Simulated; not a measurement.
# SiN₂H₅ radical: single points with varied inputs, part 2 of 2

Gaussian basis; the settings change from run to run. Earlier steps stand in the parts before.

**6. PBE0-DH/cc-pVDZ**

Options: atoms shaken by 0.15 Å.

The input, in.yaml:

```yaml
crystal:
  periodic: [false, false, false]
  atoms:
    - {symbol: N, position_ang: [-1.649967, 0.606902, 0.316814]}
    - {symbol: Si, position_ang: [-0.009020, 0.442691, -0.208647]}
    - {symbol: N, position_ang: [0.895153, -1.055714, -0.072791]}
    - {symbol: H, position_ang: [-1.902620, 1.525781, 0.374924]}
    - {symbol: H, position_ang: [0.266710, 0.452021, -1.701999]}
    - {symbol: H, position_ang: [1.017061, 1.501534, 0.380422]}
    - {symbol: H, position_ang: [1.043343, -1.358487, 0.931157]}
    - {symbol: H, position_ang: [0.694576, -1.956734, -0.337566]}
basis:
  gaussian: {orbitals: cc-pVDZ}
magnetization: {spin_polarized: true, initial_magnetization: 1}
hamiltonian: {xc: {name: PBE0-DH}}
output: {forces: true}
```

On the command line:

```sh
$ dft run in.yaml --threads 2 --pin off --events-out ev --progress --plain --max-ram 32768MiB --backend cpu
```

Log:

```text
Functional definition: PBE0-DH
  name "PBE0-DH"
  cite "Brémond & Adamo, J. Chem. Phys. 135, 024106 (2011) doi:10.1063/1.3604569"
  cite "Perdew, Burke & Ernzerhof, Phys. Rev. Lett. 77, 3865 (1996) doi:10.1103/PhysRevLett.77.3865"
  parameter a = 1/2
  parameter c = 1/8
  exchange = (1 - a)*pbe_x + a*exact_x
  correlation = (1 - c)*pbe_c + c*(mp2_os + mp2_ss)
670 factors; integrals over basis functions are off by at most 1.3e-3 eV
mean field evaluation 1: about -10920.8617 eV, gradient 3.8e1 eV
mean field evaluation 2: about -10920.9084 eV, gradient 3.8e1 eV
mean field evaluation 4: about -10927.5423 eV, gradient 2.7e0 eV
mean field evaluation 8: about -10927.7111 eV, gradient 2.7e-1 eV
mean field evaluation 16: about -10927.7147 eV, gradient 2.8e-3 eV
mean field evaluation 32: about -10927.5992 eV, gradient 2.4e0 eV
mean field -10927.71470972 eV, -401.5861085113 hartree, gradient 6.1e-6 eV, S^2 0.755645; 2 other end points of the search recorded, 0 dependent functions left out
7 core orbitals not correlated: weight in the atoms' cores, before any rotation towards them, 1.000 or more for the frozen orbitals, at most 0.000 for the correlated occupied ones
reference -10927.71472609 eV, -401.5861091126 hartree; 10, 9 occupied and 54, 55 virtual orbitals, 670 factors
second order -13.86768310 eV of doubles, -0.00000000 eV of singles
the calculation of the forces begins
Total energy: -10929.44818648 eV, -401.6498126069 hartree
Atom 0 at    -1.649967     0.606902     0.316814 Å, force     0.576859    -3.644719     0.002081 eV/Å
Atom 1 at    -0.009020     0.442691    -0.208647 Å, force     3.059395    -0.260979    -1.300742 eV/Å
Atom 2 at     0.895153    -1.055714    -0.072791 Å, force     0.887496     1.365473     4.371893 eV/Å
Atom 3 at    -1.902620     1.525781     0.374924 Å, force    -1.183690     3.739451     0.199526 eV/Å
Atom 4 at     0.266710     0.452021    -1.701999 Å, force    -0.960620     0.753405     0.086582 eV/Å
Atom 5 at     1.017061     1.501534     0.380422 Å, force    -1.205828    -0.818789    -0.186687 eV/Å
Atom 6 at     1.043343    -1.358487     0.931157 Å, force     0.209181     1.244474    -0.854208 eV/Å
Atom 7 at     0.694576    -1.956734    -0.337566 Å, force    -1.382793    -2.378316    -2.318445 eV/Å
Dipole moment:    -0.111514     0.022893     0.179325 e Å
```

It took 6.5 s on 2 threads, shared host.

Largest force 4.665 eV/Å, dipole 1.02 D, ⟨S²⟩ 0.756.

**7. BHLYP/def2-SVP**

This run has multiplicity 4, atoms shaken by 0.08 Å, D3(BJ) with three-body dispersion.

The input, in.yaml:

```yaml
crystal:
  periodic: [false, false, false]
  atoms:
    - {symbol: N, position_ang: [-1.502458, 0.630257, 0.458876]}
    - {symbol: Si, position_ang: [0.060746, 0.464434, -0.119239]}
    - {symbol: N, position_ang: [0.718720, -1.208387, -0.047250]}
    - {symbol: H, position_ang: [-1.964278, 1.493338, 0.327247]}
    - {symbol: H, position_ang: [0.237124, 0.598505, -1.758001]}
    - {symbol: H, position_ang: [0.965389, 1.390803, 0.454525]}
    - {symbol: H, position_ang: [1.173913, -1.330613, 0.901948]}
    - {symbol: H, position_ang: [0.495835, -1.847128, -0.449267]}
basis:
  gaussian: {orbitals: def2-SVP}
magnetization: {spin_polarized: true, initial_magnetization: 3}
hamiltonian: {xc: {name: BHLYP}, dispersion: d3bjatm}
output: {forces: true}
```

The command is unchanged.

Log:

```text
Functional definition: BHLYP
  name "BHLYP"
  cite "Becke, J. Chem. Phys. 98, 1372 (1993) doi:10.1063/1.464304"
  cite "Becke, Phys. Rev. A 38, 3098 (1988) doi:10.1103/PhysRevA.38.3098"
  cite "Lee, Yang & Parr, Phys. Rev. B 37, 785 (1988) doi:10.1103/PhysRevB.37.785"
  parameter a = 0.5
  exchange = (1 - a)*b88_x + a*exact_x
  correlation = lyp_c
709 factors; integrals over basis functions are off by at most 1.3e-3 eV
mean field evaluation 1: about -10914.0762 eV, gradient 3.9e1 eV
mean field evaluation 2: about -10900.7996 eV, gradient 6.1e1 eV
mean field evaluation 4: about -10921.0757 eV, gradient 1.1e1 eV
mean field evaluation 8: about -10921.8415 eV, gradient 3.3e0 eV
mean field evaluation 16: about -10922.5559 eV, gradient 2.2e-1 eV
mean field -10922.55658788 eV, -401.3965510296 hartree, gradient 2.6e-5 eV, S^2 3.757973; 2 other end points of the search recorded, 0 dependent functions left out
the calculation of the forces begins
reference -10922.55675158 eV, -401.3965570455 hartree; 18, 15 occupied and 53, 56 virtual orbitals, 709 factors
Total energy: -10922.74092561 eV, -401.4033253163 hartree
Atom 0 at    -1.502458     0.630257     0.458876 Å, force    -1.374785    -1.334993     0.596718 eV/Å
Atom 1 at     0.060746     0.464434    -0.119239 Å, force     1.407880     1.237545    -3.199927 eV/Å
Atom 2 at     0.718720    -1.208387    -0.047250 Å, force     5.716094    17.897126    11.607311 eV/Å
Atom 3 at    -1.964278     1.493338     0.327247 Å, force    -0.745214     1.405571    -0.232930 eV/Å
Atom 4 at     0.237124     0.598505    -1.758001 Å, force    -0.578965    -0.162847     1.991610 eV/Å
Atom 5 at     0.965389     1.390803     0.454525 Å, force     0.799876     0.689223     0.478844 eV/Å
Atom 6 at     1.173913    -1.330613     0.901948 Å, force     1.118681    -0.389432     1.265474 eV/Å
Atom 7 at     0.495835    -1.847128    -0.449267 Å, force    -6.343567   -19.342193   -12.507099 eV/Å
Dipole moment:    -0.051129     0.089996    -0.332912 e Å
```

It took 3.2 s on 2 threads, shared host.

Largest force 23.891 eV/Å, dipole 1.67 D, ⟨S²⟩ 3.758.

**8. rPW86-PBE/aug-cc-pVTZ**

This run has coordinates scaled by 1.05, D4 dispersion, high accuracy.

The input, in.yaml:

```yaml
crystal:
  periodic: [false, false, false]
  atoms:
    - {symbol: N, position_ang: [-1.616691, 0.561102, 0.443028]}
    - {symbol: Si, position_ang: [0.098908, 0.402903, -0.199278]}
    - {symbol: N, position_ang: [0.877969, -1.184523, 0.086347]}
    - {symbol: H, position_ang: [-2.040914, 1.529102, 0.248503]}
    - {symbol: H, position_ang: [0.042063, 0.630733, -1.746144]}
    - {symbol: H, position_ang: [0.967929, 1.491405, 0.513372]}
    - {symbol: H, position_ang: [1.195646, -1.455528, 1.057970]}
    - {symbol: H, position_ang: [0.571901, -2.035252, -0.462283]}
basis:
  gaussian: {orbitals: aug-cc-pVTZ}
magnetization: {spin_polarized: true, initial_magnetization: 1}
hamiltonian: {xc: {name: rPW86-PBE}, dispersion: d4}
accuracy: high
output: {forces: true}
```

Same command.

Log:

```text
Functional definition: rPW86-PBE
  name "rPW86-PBE"
  cite "Murray, Lee & Langreth, J. Chem. Theory Comput. 5, 2754 (2009) doi:10.1021/ct900365q"
  cite "Perdew, Burke & Ernzerhof, Phys. Rev. Lett. 77, 3865 (1996) doi:10.1103/PhysRevLett.77.3865"
  parent pbe
  exchange = rpw86_x
  correlation = pbe_c
3998 factors; integrals over basis functions are off by at most 3.5e-9 eV
mean field evaluation 1: about -10936.4082 eV, gradient 6.8e1 eV
mean field evaluation 2: about -10822.8435 eV, gradient 1.4e2 eV
mean field evaluation 4: about -10948.5545 eV, gradient 3.4e1 eV
mean field evaluation 8: about -10954.2376 eV, gradient 3.1e-1 eV
mean field evaluation 16: about -10954.2354 eV, gradient 7.9e-5 eV
mean field evaluation 32: about -10954.2174 eV, gradient 2.0e0 eV
mean field -10954.23541432 eV, -402.5607264287 hartree, gradient 8.9e-9 eV, S^2 0.753288; 4 other end points of the search recorded, 0 dependent functions left out
the calculation of the forces begins
reference -10954.23543418 eV, -402.5607271587 hartree; 17, 16 occupied and 240, 241 virtual orbitals, 3998 factors
Total energy: -10954.37035175 eV, -402.5656852877 hartree
Atom 0 at    -1.616691     0.561102     0.443028 Å, force     0.364797     0.998128    -0.529003 eV/Å
Atom 1 at     0.098908     0.402903    -0.199278 Å, force    -0.043852    -0.139604     0.071148 eV/Å
Atom 2 at     0.877969    -1.184523     0.086347 Å, force    -0.398292    -0.439818     0.331201 eV/Å
Atom 3 at    -2.040914     1.529102     0.248503 Å, force     0.734245    -1.270384     0.182629 eV/Å
Atom 4 at     0.042063     0.630733    -1.746144 Å, force     0.071116    -0.193393     0.982263 eV/Å
Atom 5 at     0.967929     1.491405     0.513372 Å, force    -0.514243    -0.737418    -0.446142 eV/Å
Atom 6 at     1.195646    -1.455528     1.057970 Å, force    -0.612544     0.421315    -1.528411 eV/Å
Atom 7 at     0.571901    -2.035252    -0.462283 Å, force     0.398773     1.361174     0.936314 eV/Å
Dipole moment:     0.105637    -0.002289    -0.042139 e Å
```

Run time: 67 s. Hardware: 2 threads, shared host; peak memory 2.1 GiB.

Largest force 1.700 eV/Å, dipole 0.55 D, ⟨S²⟩ 0.753.

**9. r2SCANh/6-31G**

Set apart from the defaults: a grid of angular degree 23.

The input, in.yaml:

```yaml
crystal:
  periodic: [false, false, false]
  atoms:
    - {symbol: N, position_ang: [-1.539706, 0.534383, 0.421931]}
    - {symbol: Si, position_ang: [0.094198, 0.383717, -0.189789]}
    - {symbol: N, position_ang: [0.836161, -1.128117, 0.082235]}
    - {symbol: H, position_ang: [-1.943727, 1.456287, 0.236670]}
    - {symbol: H, position_ang: [0.040060, 0.600698, -1.662994]}
    - {symbol: H, position_ang: [0.921837, 1.420385, 0.488926]}
    - {symbol: H, position_ang: [1.138711, -1.386217, 1.007590]}
    - {symbol: H, position_ang: [0.544667, -1.938336, -0.440270]}
basis:
  gaussian: {orbitals: 6-31G, final_grid: {core_spheres: 8, valence_spheres: 7, degree: 23}}
magnetization: {spin_polarized: true, initial_magnetization: 1}
hamiltonian: {xc: {name: r2SCANh}}
```

The command is unchanged.

Log:

```text
Functional definition: r2SCANh
  name "r2SCANh"
  cite "Bursch, Neugebauer, Ehlert & Grimme, J. Chem. Phys. 156, 134105 (2022) doi:10.1063/5.0086040"
  cite "Furness, Kaplan, Ning, Perdew & Sun, J. Phys. Chem. Lett. 11, 8208 (2020) doi:10.1021/acs.jpclett.0c02405"
  cite "Furness, Kaplan, Ning, Perdew & Sun, J. Phys. Chem. Lett. 11, 9248 (2020) doi:10.1021/acs.jpclett.0c03077"
  parent r2scan
  parameter a = 0.1
  parameter k0 = 0.174
  parameter k1 = 0.065
  parameter a1 = 4.9479
  exchange = (1 - a)*r2scan_x(k0 = k0, k1 = k1, a1 = a1) + a*exact_x
  correlation = r2scan_c
564 factors; integrals over basis functions are off by at most 2.6e-4 eV
mean field evaluation 1: about -10923.3424 eV, gradient 4.6e1 eV
mean field evaluation 2: about -10907.5832 eV, gradient 7.1e1 eV
mean field evaluation 4: about -10932.5202 eV, gradient 3.2e0 eV
mean field evaluation 8: about -10932.6236 eV, gradient 5.2e-2 eV
mean field evaluation 16: about -10932.6236 eV, gradient 5.2e-5 eV
mean field -10932.62363928 eV, -401.7665083451 hartree, gradient 5.2e-5 eV, S^2 0.754576; 2 other end points of the search recorded, 0 dependent functions left out
reference -10932.62364783 eV, -401.7665086594 hartree; 17, 16 occupied and 24, 25 virtual orbitals, 564 factors
Total energy: -10932.62364783 eV, -401.7665086594 hartree
```

It took 1.7 s on 2 threads, shared host.

⟨S²⟩ 0.755.

**10. All runs side by side**

```
                level  charge  multiplicity  geometry  functions  energy (eV)   time
       RPA/cc-pVTZ-DK       0             2   relaxed        164   -10941.859    7 s
   wB97X-V/def2-TZVPD       0             4   relaxed        162   -10931.157   18 s
      BHLYP/def2-SVPD       0             2   relaxed        104   -10932.164  6.5 s
        SPW92/pcseg-2       1             1   relaxed        164   -10872.946  4.2 s
      PBE0-DH/cc-pVDZ       0             2    shaken         71   -10929.448  6.5 s
       BHLYP/def2-SVP       0             4    shaken         71   -10922.741  3.2 s
rPW86-PBE/aug-cc-pVTZ       0             2    scaled        257   -10954.370   67 s
        r2SCANh/6-31G       0             2   relaxed         41   -10932.624  1.7 s
```

**11. Summary of results**

This closing draws on all 2 parts.

```
                                         quantity                        value
                                             runs                            8
                                         quickest         r2SCANh/6-31G, 1.7 s
                                          slowest  rPW86-PBE/aug-cc-pVTZ, 67 s
spread of total energies, same state and geometry                       9.7 eV
```

In words: rPW86-PBE/aug-cc-pVTZ took 40 times as long as r2SCANh/6-31G. The jobs differ in tasks and options as well as level. Total energies at one charge and spin differ by 10 eV between levels, so only differences within one level mean anything. Some of these runs are scalar-relativistic and others not, which shifts the totals of all-electron atoms past neon by eV; core potentials, where a basis has them, take the core out of the total altogether. At the PBE0-D4/def2-TZVP geometry and in the same state, runs without warnings or point charges leave forces up to 0.52 eV/Å (BHLYP/def2-SVPD), against 4.7 eV/Å where the atoms were moved.
